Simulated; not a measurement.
C3H5NO, closed shell: at a first-order saddle point.

The input file, in.yaml:

```yaml
crystal:
  periodic: [false, false, false]
  atoms:
    - {symbol: H, position_ang: [-0.738098, 0.142340, 1.164207]}
    - {symbol: N, position_ang: [0.456831, -0.392255, 1.319492]}
    - {symbol: C, position_ang: [0.943997, -0.421114, 0.114462]}
    - {symbol: H, position_ang: [1.942086, -0.819992, -0.075450]}
    - {symbol: C, position_ang: [0.173513, 0.069039, -0.961253]}
    - {symbol: C, position_ang: [-1.080994, 0.563979, -0.679511]}
    - {symbol: O, position_ang: [-1.571921, 0.597209, 0.507000]}
    - {symbol: H, position_ang: [1.042370, -0.752995, 2.058120]}
    - {symbol: H, position_ang: [0.551518, 0.057946, -1.972046]}
    - {symbol: H, position_ang: [-1.719201, 0.955741, -1.475019]}
basis:
  gaussian: {orbitals: def2-TZVPP}
hamiltonian: {xc: {name: B97M-V}}
```

Run by:

```bash
dft run in.yaml --threads 4 --pin off --events-out ev --progress --plain --max-ram 9574MiB
```

The run's output:

```
Functional definition: B97M-V
  name "B97M-V"
  cite "Mardirossian & Head-Gordon, J. Chem. Phys. 142, 074111 (2015) doi:10.1063/1.4907719"
  cite "Becke, J. Chem. Phys. 107, 8554 (1997) doi:10.1063/1.475007"
  cite "Vydrov & Van Voorhis, J. Chem. Phys. 133, 244103 (2010) doi:10.1063/1.3521275"
  # Of w^i u^j: cxij and so on, Table III.
  parameter cx00 = 1.000
  parameter cx01 = 1.308
  parameter cx02 = 1.901
  parameter cx10 = 0.416
  parameter cx11 = 3.070
  parameter css00 = 1.000
  parameter css02 = -1.855
  parameter css10 = -5.668
  parameter css32 = -20.497
  parameter css42 = -20.364
  parameter cos00 = 1.000
  parameter cos01 = 1.573
  parameter cos03 = -6.298
  parameter cos10 = 2.535
  parameter cos32 = -6.427
  parameter b = 6.0
  parameter c = 0.01
  gx(w, u) = cx00 + cx01*u + cx02*u^2 + (cx10 + cx11*u)*w
  gss(w, u) = css00 + css02*u^2 + css10*w + (css32*w^3 + css42*w^4)*u^2
  gos(w, u) = cos00 + cos01*u + cos03*u^3 + cos10*w + cos32*w^3*u^2
  exchange = spin_sum(e_x_unif_s*gx(b97_w, b97_u_x))
  correlation = spin_sum(e_c_pw_mod_same_spin*gss(b97_w, b97_u_same))
      + integral(e_c_pw_mod_opposite_spin*gos(b97_w_opposite, b97_u_opposite)) + vv10(b, c)
1141 factors; their error is unknown
mean field evaluation 1: about -6721.5779 eV, gradient 6.5e1 eV
mean field evaluation 2: about -6712.0125 eV, gradient 9.1e1 eV
mean field evaluation 4: about -6730.4541 eV, gradient 9.8e0 eV
mean field evaluation 8: about -6730.6878 eV, gradient 2.7e-1 eV
mean field evaluation 16: about -6730.6648 eV, gradient 9.7e-3 eV
mean field -6730.66482274 eV, -247.3473700273 hartree, gradient 3.9e-5 eV, S^2 0.000000; 0 other end points of the search recorded, 0 dependent functions left out
reference -6730.66487428 eV, -247.3473719214 hartree; 19, 19 occupied and 206, 206 virtual orbitals, 1141 factors
Total energy: -6730.66487428 eV, -247.3473719214 hartree
```

The lines “mean field evaluation” count trial sets of orbitals through the whole run, from several starts and some on an approximate energy, so they need not fall steadily or lie above the final value.

Hardware: 4 CPU threads of an Intel Xeon Platinum 8375C, shared host. Wall time about 4.7 s.
